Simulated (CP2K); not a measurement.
# N2 (nitrogen) at revPBE-D3(BJ)/TZV2P-MOLOPT-PBE-GTH (core potential)

What is the vertical ionisation energy of N2 (nitrogen) at revPBE-D3(BJ)/TZV2P-MOLOPT-PBE-GTH (core potential)? 

The calculation is run with CP2K 2026.2.

3 further runs of the same task are left out: 3 set aside as unsound or not needed.

**Experimental background.**

From NIST CCCBDB, for the gas: vertical ionisation energy 15.58 eV.

How close the calculation comes is told below.

## Step 1: The structure to begin with

The species is N2 (2 atoms), meant as a singlet with charge 0. As SMILES, `N#N`. The shape is that of a PBE0-D4/def2-TZVP optimisation.

Bond lengths: N1–N2 1.090 Å.

## Step 2: A single-point energy at revPBE-D3(BJ)/TZV2P-MOLOPT-PBE-GTH (core potential)

Input file gas.inp:

```
&GLOBAL
 PROJECT_NAME gas
 RUN_TYPE ENERGY
 PRINT_LEVEL MEDIUM
&END

&FORCE_EVAL
 METHOD QUICKSTEP
 &DFT
  BASIS_SET_FILE_NAME BASIS_MOLOPT_UZH
  POTENTIAL_FILE_NAME POTENTIAL_UZH
  &QS
   METHOD GPW
   EPS_DEFAULT 1.0E-10
  &END
  &MGRID
   CUTOFF 400
   REL_CUTOFF 50
   NGRIDS 4
  &END
  &POISSON
   PERIODIC NONE
   POISSON_SOLVER MULTIPOLE
  &END
  &SCF
   SCF_GUESS ATOMIC
   EPS_SCF 1.0E-06
   MAX_SCF 50
   &OT
    MINIMIZER CG
    PRECONDITIONER FULL_SINGLE_INVERSE
   &END
   &OUTER_SCF
    EPS_SCF 1.0E-06
    MAX_SCF 8
   &END
  &END
  &XC
   &XC_FUNCTIONAL
    &PBE
     PARAMETRIZATION REVPBE
    &END
   &END
   &VDW_POTENTIAL
    POTENTIAL_TYPE PAIR_POTENTIAL
    &PAIR_POTENTIAL
     TYPE DFTD3(BJ)
     PARAMETER_FILE_NAME dftd3.dat
     REFERENCE_FUNCTIONAL revPBE
     R_CUTOFF 15
    &END
   &END
  &END
  &PRINT
   &MOMENTS
    PERIODIC F
    REFERENCE COM
    MAX_MOMENT 1
   &END
   &MO_CUBES
    NLUMO 1
    NHOMO -1
    WRITE_CUBE F
   &END
   &HIRSHFELD OFF
   &END
  &END
 &END
 &SUBSYS
  &CELL
   ABC 7.9 7.3 7.5
   PERIODIC NONE
  &END
  &COORD
   N      0.465500    -0.150300     0.239800
   N     -0.465500     0.150300    -0.239800
  &END
  &TOPOLOGY
   &CENTER_COORDINATES
   &END
  &END
  &KIND N
   BASIS_SET TZV2P-MOLOPT-PBE-GTH-q5
   POTENTIAL GTH-PBE-q5
  &END
 &END
&END
```

Command:

```console
OMP_NUM_THREADS=1 cp2k.psmp -i gas.inp > gas.out 2>&1
```

The program printed, cut to the lines that bear on the results:

```text
CP2K| version string:                                       CP2K version 2026.2
[...]
 GLOBAL| Method name                                                        CP2K
[...]
 GLOBAL| Run type                                                         ENERGY
[...]
 DFT| Spin restricted Kohn-Sham (RKS) calculation                            RKS
 DFT| Multiplicity                                                             1
[...]
 DFT| Charge                                                                   0
[...]
 FUNCTIONAL| PBE:
[...]
 QS| Method:                                                                 GPW
[...]
 QS| Density cutoff [a.u.]:                                                200.0
[...]
 QS| Relative density cutoff [a.u.]:                                        25.0
[...]
                             - Atoms:                                          2
[...]
                             - Spherical basis functions:                     58
[...]
 Number of electrons:                                                         10
[...]
     1 OT CG       0.80E-01    0.5     0.22256684       -18.8681540171 -1.89E+01
[...]
    29 OT CG       0.46E-01    0.5     0.00000095       -19.9329484781 -1.64E-11
  *** SCF run converged in    29 steps ***
[...]
  Overlap energy of the core charge distribution:               0.00000352582172
  Self energy of the core charge distribution:                -49.69502287300324
  Core Hamiltonian energy:                                     14.32467885526878
  Hartree energy:                                              20.38893257042718
  Exchange-correlation energy:                                 -4.95032793337558
  Dispersion energy:                                           -0.00121262325495
  Total energy:                                               -19.93294847811608
[...]
                     Mulliken Population Analysis
 #  Atom  Element  Kind  Atomic population                           Net charge
       1     N        1          5.000005                             -0.000005
       2     N        1          4.999995                              0.000005
 # Total charge                             10.000000                 -0.000000
[...]
  Dipole moment [Debye]
    X=  0.2250306E-06 Y=  0.3771809E-06 Z= -0.1774611E-06  Total=      0.0000005
[...]
 HOMO - LUMO gap [eV] :    8.495098
 ENERGY| Total FORCE_EVAL ( QS ) energy [hartree]            -19.932948478116078
[...]
```

Run time: 26 s. Hardware: 1 thread of Arm Neoverse V1, shared host; peak memory 0.44 GiB.

## Step 3: The doublet cation, same level

Input file qs.inp:

```
&GLOBAL
 PROJECT_NAME qs
 RUN_TYPE ENERGY
 PRINT_LEVEL MEDIUM
&END

&FORCE_EVAL
 METHOD QUICKSTEP
 &DFT
  BASIS_SET_FILE_NAME BASIS_MOLOPT_UZH
  POTENTIAL_FILE_NAME POTENTIAL_UZH
  CHARGE 1
  MULTIPLICITY 2
  UNRESTRICTED_KOHN_SHAM T
  # Quickstep
  &QS
   METHOD GPW
   EPS_DEFAULT 1.0E-10
  &END
  &MGRID
   CUTOFF 400
   REL_CUTOFF 50
   NGRIDS 4
  &END
  # isolated system
  &POISSON
   PERIODIC NONE
   POISSON_SOLVER MULTIPOLE
  &END
  # SCF settings
  &SCF
   SCF_GUESS ATOMIC
   EPS_SCF 1.0E-06
   MAX_SCF 50
   &OT
    MINIMIZER CG
    PRECONDITIONER FULL_ALL
   &END
   &OUTER_SCF
    EPS_SCF 1.0E-06
    MAX_SCF 8
   &END
  &END
  &XC
   &XC_FUNCTIONAL
    &PBE
     PARAMETRIZATION REVPBE
    &END
   &END
   &VDW_POTENTIAL
    POTENTIAL_TYPE PAIR_POTENTIAL
    &PAIR_POTENTIAL
     TYPE DFTD3(BJ)
     PARAMETER_FILE_NAME dftd3.dat
     REFERENCE_FUNCTIONAL revPBE
     R_CUTOFF 15
    &END
   &END
  &END
  # extra output
  &PRINT
   &MOMENTS
    PERIODIC F
    REFERENCE COM
    MAX_MOMENT 1
   &END
   &MO_CUBES
    NLUMO 5
    NHOMO -1
    WRITE_CUBE F
   &END
   &HIRSHFELD OFF
   &END
  &END
 &END
 # structure
 &SUBSYS
  # vacuum box
  &CELL
   ABC 7.9 7.3 7.5
   PERIODIC NONE
  &END
  &COORD
   N      0.465500    -0.150300     0.239800
   N     -0.465500     0.150300    -0.239800
  &END
  &TOPOLOGY
   &CENTER_COORDINATES
   &END
  &END
  &KIND N
   BASIS_SET TZV2P-MOLOPT-PBE-GTH-q5
   POTENTIAL GTH-PBE-q5
  &END
 &END
&END
```

Command:

```console
OMP_NUM_THREADS=1 cp2k.psmp -i qs.inp -o qs.out
```

The program printed, cut to the lines that bear on the results:

```text
CP2K| version string:                                       CP2K version 2026.2
[...]
 GLOBAL| Method name                                                        CP2K
[...]
 GLOBAL| Run type                                                         ENERGY
[...]
 DFT| Spin unrestricted (spin-polarized) Kohn-Sham calculation               UKS
 DFT| Multiplicity                                                             2
[...]
 DFT| Charge                                                                   1
[...]
 FUNCTIONAL| PBE:
[...]
 QS| Method:                                                                 GPW
[...]
 QS| Density cutoff [a.u.]:                                                200.0
[...]
 QS| Relative density cutoff [a.u.]:                                        25.0
[...]
                             - Atoms:                                          2
[...]
                             - Spherical basis functions:                     58
[...]
 Number of electrons:                                                          5
[...]
     1 OT CG       0.15E+00    0.8     0.12039419       -18.1591896602 -1.82E+01
[...]
    37 OT CG       0.86E-01    0.9     0.00000082       -19.3708653028 -6.36E-11
  *** SCF run converged in    37 steps ***
[...]
  Overlap energy of the core charge distribution:               0.00000352582172
  Self energy of the core charge distribution:                -49.69502287300324
  Core Hamiltonian energy:                                     13.77159939050073
  Hartree energy:                                              21.11058609705782
  Exchange-correlation energy:                                 -4.55681881995177
  Dispersion energy:                                           -0.00121262325495
  Total energy:                                               -19.37086530282969
[...]
                     Mulliken Population Analysis
 #  Atom  Element  Kind  Atomic population (alpha,beta) Net charge  Spin moment
       1     N        1         2.500000     2.000007     0.499994     0.499993
       2     N        1         2.500000     1.999993     0.500006     0.500007
 # Total charge and spin        5.000000     4.000000     1.000000     1.000000
[...]
  Dipole moment [Debye]
    X= -0.2158530E-04 Y= -0.2645329E-04 Z=  0.1236084E-05  Total=      0.0000342
[...]
 HOMO - LUMO gap [eV] :    2.244568
 ENERGY| Total FORCE_EVAL ( QS ) energy [hartree]            -19.370865302829692
[...]
```

It took 54 s on 1 thread of Arm Neoverse V1, shared host; peak memory 0.53 GiB.

## Step 4: Outcome

At revPBE-D3(BJ)/TZV2P-MOLOPT-PBE-GTH (core potential):

```
                                          quantity         value
                          singlet N2: total energy  -19.93295 Eh
                         singlet N2: dipole moment        0.00 D
                           singlet N2: HOMO energy     -10.22 eV
                           singlet N2: LUMO energy      -1.73 eV
                         singlet N2: HOMO–LUMO gap       8.50 eV
                     singlet N2: dispersion energy  -3.18 kJ/mol
                      doublet cation: total energy  -19.37087 Eh
doublet cation: HOMO energy (highest over α and β)     -22.60 eV
 doublet cation: LUMO energy (lowest over α and β)     -20.36 eV
                 doublet cation: dispersion energy  -3.18 kJ/mol
                              doublet cation: ⟨S²⟩         0.753
vertical ionisation energy (to the doublet cation)     15.295 eV
```

In words: Removing an electron at fixed nuclei costs 15.30 eV (353 kcal/mol). −ε(HOMO) before ionisation, 10.22 eV, is 5.07 eV below this ionisation energy. The measured vertical value is 15.58 eV (NIST CCCBDB): this level is 0.28 eV (1.8 %) too low.
